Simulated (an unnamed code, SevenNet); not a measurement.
## How well does each level of theory give the formation enthalpy of rock-salt SnTe (cubic form, which distorts at low temperature)?

Reference value: -0.315 ± 0.004 eV/atom (measured, 298 K, copied from a table, unchecked, no zero-point or thermal correction; as tabulated in Wang et al. (2021), doi:10.1038/s41598-021-94550-5).

| level (code) | value (eV/atom) | difference (eV/atom) |
|---|---|---|
| SevenNet-l3i5 | -0.312 | +0.003 |
| LDA (unnamed code) | -0.272 | +0.043 |
| PBE (unnamed code) | -0.308 | +0.007 |
| PBE-D3(BJ) (unnamed code) | -0.289 | +0.026 |
| rVV10 (unnamed code) | -0.326 | -0.011 |
| r²SCAN-D4 (unnamed code) | -0.322 | -0.007 |
| HSE06 (unnamed code) | -0.328 | -0.013 |

Any of these levels can be the nearest once the reference is moved by up to 0.100 eV/atom (a margin picked here for doubts on the reference and the settings, and for temperature and zero-point motion) and values within 0.010 eV/atom count as equal.

The measured value isn't corrected to a static lattice, so vibrations enter the comparison.  Density-functional levels without +SOC have no spin–orbit coupling, which shifts binding energies of heavy elements. LDA, PBE, PBE-D3(BJ), rVV10, r²SCAN-D4, HSE06: symmetry holds this phase in the static calculation, where it need not be a minimum. PBE-D3(BJ): an interatomic distance in a relaxed cell lies near a switch of the dispersion term, which can move that cell. HSE06: exact exchange on metals is sensitive to the k mesh and can open a false gap. The elemental references are β-Sn and trigonal Te. Each level is taken at its own relaxed cells, except that HSE06's β-Sn energy comes from a single-point run. The unnamed code's density-functional and Hartree–Fock values are scalar-relativistic unless marked +SOC, with PAW data made under PBE.

Machine-learned potentials (SevenNet-l3i5) are trained on DFT data: a solid inside that data is no test of them.

Differences are worked out from the printed values.

The unnamed code is a program for electronic structure.
